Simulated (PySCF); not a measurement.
# wB97X-V/STO-6G run of PF3 (SMILES FP(F)F)

Aim: the energy change on altering one bond length of PF3 at wB97X-V/STO-6G, from 2 runs. Input form: a Python script.

The results are computed with PySCF 2.14.0.

32 further runs of the same task are left out: 15 that didn't finish, 17 set aside as unsound or not needed.

### Step 1. The molecule

PF3 has 4 atoms, charge 0, and is taken as a singlet. As SMILES, `FP(F)F`. Geometry: relaxed at GFN2-xTB.

Bond lengths: P1–F2 1.597 Å, P1–F3 1.598 Å, P1–F4 1.598 Å. Angles: F2–P1–F3 94.0°, F2–P1–F4 93.9°, F3–P1–F4 94.0°.

### Step 2. A single-point energy at wB97X-V/STO-6G

calc.py

```python
from pyscf import gto, dft

molecule = gto.M(
    atom='P -0.004630 0.005090 0.642290; F 1.349610 -0.029560 -0.203150; F -0.648490 1.180250 -0.228190; F -0.696500 -1.155780 -0.210950',
    verbose=4,
    spin=0,
    max_memory=1860,
    basis='sto-6g',
    charge=0,
)

calc0 = dft.RKS(molecule)
calc0.xc = 'wb97x-v'
calc0.grids.level = 5
calc0.conv_tol = 1e-10
calc0.nlcgrids.level = 1
calc0.kernel()
if not calc0.converged:
    calc0 = calc0.newton().run(calc0.mo_coeff, calc0.mo_occ)

etot = calc0.e_tot
print(f'total energy: {etot:.8f} hartree')
```

The run is started by

```console
OMP_NUM_THREADS=1 python calc.py
```

Log:

```text
PySCF version 2.14.0

[INPUT] num. atoms = 4
[INPUT] num. electrons = 42
[INPUT] charge = 0
[INPUT] spin (= nelec alpha-beta = 2S) = 0
[INPUT] symmetry False subgroup None
[INPUT] Mole.unit = angstrom
[INPUT] Symbol           X                Y                Z      unit          X                Y                Z       unit  Magmom
[INPUT]  1 P     -0.004630000000   0.005090000000   0.642290000000 AA   -0.008749431957   0.009618705974   1.213752192547 Bohr   0.0
[INPUT]  2 F      1.349610000000  -0.029560000000  -0.203150000000 AA    2.550393274974  -0.055860304242  -0.383897862205 Bohr   0.0
[INPUT]  3 F     -0.648490000000   1.180250000000  -0.228190000000 AA   -1.225468494519   2.230349258518  -0.431216604365 Bohr   0.0
[INPUT]  4 F     -0.696500000000  -1.155780000000  -0.210950000000 AA   -1.316194245760  -2.184107660250  -0.398637725977 Bohr   0.0

nuclear repulsion = 189.190298308544
number of shells = 14
number of NR pGTOs = 144
number of NR cGTOs = 24
basis = sto-6g
ecp = {}

******** <class 'pyscf.dft.rks.RKS'> ********
method = RKS
initial guess = minao
damping factor = 0
level_shift factor = 0
DIIS = <class 'pyscf.scf.diis.CDIIS'>
diis_start_cycle = 1
diis_space = 8
diis_damp = 0
SCF conv_tol = 1e-10
SCF conv_tol_grad = None
SCF max_cycles = 50
direct_scf = True
direct_scf_tol = 1e-13
XC library pyscf.dft.libxc version 7.0.0
    S. Lehtola, C. Steigemann, M. J.T. Oliveira, and M. A.L. Marques.,  SoftwareX 7, 1–5 (2018)
XC functionals = wb97x-v
    N. Mardirossian and M. Head-Gordon.,  Phys. Chem. Chem. Phys. 16, 9904-9924 (2014)
radial grids:
    Treutler-Ahlrichs [JCP 102, 346 (1995); DOI:10.1063/1.469408] (M4) radial grids

becke partition: Becke, JCP 88, 2547 (1988); DOI:10.1063/1.454033
pruning grids: <function nwchem_prune>
grids dens level: 5
symmetrized grids: False
atomic radii adjust function: <function treutler_atomic_radii_adjust>
** Following is NLC and NLC Grids **
NLC functional = wb97x-v
radial grids:
    Treutler-Ahlrichs [JCP 102, 346 (1995); DOI:10.1063/1.469408] (M4) radial grids

becke partition: Becke, JCP 88, 2547 (1988); DOI:10.1063/1.454033
pruning grids: <function nwchem_prune>
grids dens level: 1
symmetrized grids: False
atomic radii adjust function: <function treutler_atomic_radii_adjust>
small_rho_cutoff = 0
Set gradient conv threshold to 1e-05
Initial guess from minao.
tot grids = 175224
tot grids = 22312
init E= -638.224908253422
  HOMO = -0.343730792055418  LUMO = 0.104458443114098  gap/eV = 12.19585
cycle= 1 E= -637.800383806288  delta_E= 0.425  |g|= 0.599  |ddm|= 2.64
  HOMO = -0.194191341886536  LUMO = 0.267706262899108  gap/eV = 12.56887
cycle= 2 E= -637.934133282259  delta_E= -0.134  |g|= 0.318  |ddm|= 1.52
  HOMO = -0.246953751710208  LUMO = 0.307938152314391  gap/eV = 15.09938
cycle= 3 E= -637.970267019753  delta_E= -0.0361  |g|= 0.012  |ddm|= 0.451
  HOMO = -0.247984889216613  LUMO = 0.313732067509258  gap/eV = 15.28510
cycle= 4 E= -637.970391259121  delta_E= -0.000124  |g|= 0.00254  |ddm|= 0.0393
  HOMO = -0.247660382719268  LUMO = 0.313146154941054  gap/eV = 15.26032
cycle= 5 E= -637.97039870763  delta_E= -7.45e-06  |g|= 0.000587  |ddm|= 0.0103
  HOMO = -0.247742554033284  LUMO = 0.313166672591629  gap/eV = 15.26312
cycle= 6 E= -637.970399089342  delta_E= -3.82e-07  |g|= 0.000167  |ddm|= 0.0027
  HOMO = -0.247745121584583  LUMO = 0.313149797011674  gap/eV = 15.26273
cycle= 7 E= -637.97039910273  delta_E= -1.34e-08  |g|= 3.18e-05  |ddm|= 0.000336
  HOMO = -0.247743367776577  LUMO = 0.31314870814422  gap/eV = 15.26265
cycle= 8 E= -637.970399103747  delta_E= -1.02e-09  |g|= 3.26e-06  |ddm|= 0.00013
  HOMO = -0.247743880774948  LUMO = 0.313150358333132  gap/eV = 15.26271
cycle= 9 E= -637.970399103757  delta_E= -9.55e-12  |g|= 3.64e-07  |ddm|= 1.42e-05
  HOMO = -0.247743832101491  LUMO = 0.313150225513515  gap/eV = 15.26270
Extra cycle  E= -637.970399103757  delta_E= -6.82e-13  |g|= 1.06e-07  |ddm|= 8.39e-07
converged SCF energy = -637.970399103757
total energy: -637.97039910 hartree
```

Wall time 21 s (1 thread of Arm Neoverse V2, shared host); peak memory 0.22 GiB.

### Step 3. The distorted shape

job.py

```python
from pyscf import gto, dft

mol = gto.Mole()
mol.atom = '''
P    0.825617   1.398138   1.666181
F    2.179857   1.363488   0.820741
F    0.181757   2.573298   0.795701
F   -0.696500  -1.155780  -0.210950
'''
mol.charge = 0
mol.basis = 'sto-6g'
mol.max_memory = 1860
mol.verbose = 4
mol.build()

calc0 = dft.RKS(mol, xc='wb97x-v')
calc0.conv_tol = 1e-10
calc0.nlcgrids.level = 1
calc0.grids.level = 5
calc0.kernel()
if not calc0.converged:
    calc0 = calc0.newton().run(calc0.mo_coeff, calc0.mo_occ)

e_tot = calc0.e_tot
print('Final energy', e_tot)
```

The run is started by

```console
OMP_NUM_THREADS=1 python job.py
```

Log:

```text
PySCF version 2.14.0

[INPUT] num. atoms = 4
[INPUT] num. electrons = 42
[INPUT] charge = 0
[INPUT] spin (= nelec alpha-beta = 2S) = 0
[INPUT] symmetry False subgroup None
[INPUT] Mole.unit = angstrom
[INPUT] Symbol           X                Y                Z      unit          X                Y                Z       unit  Magmom
[INPUT]  1 P      0.825617000000   1.398138000000   1.666181000000 AA    1.560190013785   2.642097904347   3.148625763954 Bohr   0.0
[INPUT]  2 F      2.179857000000   1.363488000000   0.820741000000 AA    4.119332720716   2.576618894131   1.550975709202 Bohr   0.0
[INPUT]  3 F      0.181757000000   2.573298000000   0.795701000000 AA    0.343470951223   4.862828456891   1.503656967043 Bohr   0.0
[INPUT]  4 F     -0.696500000000  -1.155780000000  -0.210950000000 AA   -1.316194245760  -2.184107660250  -0.398637725977 Bohr   0.0

nuclear repulsion = 149.756380166841
number of shells = 14
number of NR pGTOs = 144
number of NR cGTOs = 24
basis = sto-6g
ecp = {}

[... 83 lines left out ...]
SCF not converged.
SCF energy = -637.715552017147
[... 22 lines left out ...]
becke partition: Becke, JCP 88, 2547 (1988); DOI:10.1063/1.454033
pruning grids: <function nwchem_prune>
grids dens level: 5
symmetrized grids: False
atomic radii adjust function: <function treutler_atomic_radii_adjust>
** Following is NLC and NLC Grids **
NLC functional = wb97x-v
radial grids:
    Treutler-Ahlrichs [JCP 102, 346 (1995); DOI:10.1063/1.469408] (M4) radial grids

becke partition: Becke, JCP 88, 2547 (1988); DOI:10.1063/1.454033
pruning grids: <function nwchem_prune>
grids dens level: 1
symmetrized grids: False
atomic radii adjust function: <function treutler_atomic_radii_adjust>
small_rho_cutoff = 0
******** <class 'pyscf.dft.rks.RKS'> Newton solver flags ********
SCF tol = 1e-10
conv_tol_grad = None
max. SCF cycles = 50
direct_scf = True
direct_scf_tol = 1e-13
max_cycle_inner = 12
max_stepsize = 0.05
ah_start_tol = 1e+09
ah_level_shift = 0
ah_conv_tol = 1e-12
ah_lindep = 1e-14
ah_start_cycle = 1
ah_max_cycle = 40
ah_grad_trust_region = 2.5
kf_interval = 4
kf_trust_region = 5
canonicalization = True
Set conv_tol_grad to 1e-05
  HOMO = -0.124084246701909  LUMO = 0.0372786773701133  gap/eV = 4.39091
Initial guess E= -637.715552017147  |g|= 0.000389551

WARN: NLC contribution in gen_response is NOT included

macro= 0  E= -637.715552125347  delta_E= -1.08201e-07  |g|= 7.30581e-05  2 KF 9 JK

WARN: NLC contribution in gen_response is NOT included

macro= 1  E= -637.715552125348  delta_E= -9.09495e-13  |g|= 1.4078e-06  1 KF 2 JK
Canonicalize SCF orbitals
macro X = 2  E=-637.715552125348  |g|= 1.4078e-06  total 4 KF 14 JK
converged SCF energy = -637.715552125348
Final energy -637.7155521253482
```

It took 1.7 min on 1 thread of Arm Neoverse V2, shared host; peak memory 0.27 GiB.

### Step 4. Outcome

At wB97X-V/STO-6G:

```
                                                         quantity          value
                                        first shape: total energy  -637.97040 Eh
                                       first shape: dipole moment         1.17 D
                                         first shape: HOMO energy       -6.74 eV
                                         first shape: LUMO energy        8.52 eV
                                       first shape: HOMO–LUMO gap       15.26 eV
                                    distorted shape: total energy  -637.71555 Eh
                                   distorted shape: dipole moment         3.41 D
                                     distorted shape: HOMO energy       -3.37 eV
                                     distorted shape: LUMO energy        1.02 eV
                                   distorted shape: HOMO–LUMO gap        4.39 eV
energy change with the P1–F4 bond stretched from 1.598 to 3.516 Å       6.935 eV
```

What this shows: With the P1–F4 bond stretched from 1.598 to 3.516 Å the energy rises by 6.93 eV (669 kJ/mol). The first shape isn't relaxed at this level, so the change isn't measured from a minimum. A restricted reference can't describe the breaking bond well at this length. The minimal basis adds a large error of its own. Mulliken charges (first shape) run from -0.25 on F2 to +0.76 on P1; they depend strongly on the basis. Mulliken charges (distorted shape) run from -0.21 on F4 to +0.59 on P1; they depend strongly on the basis.
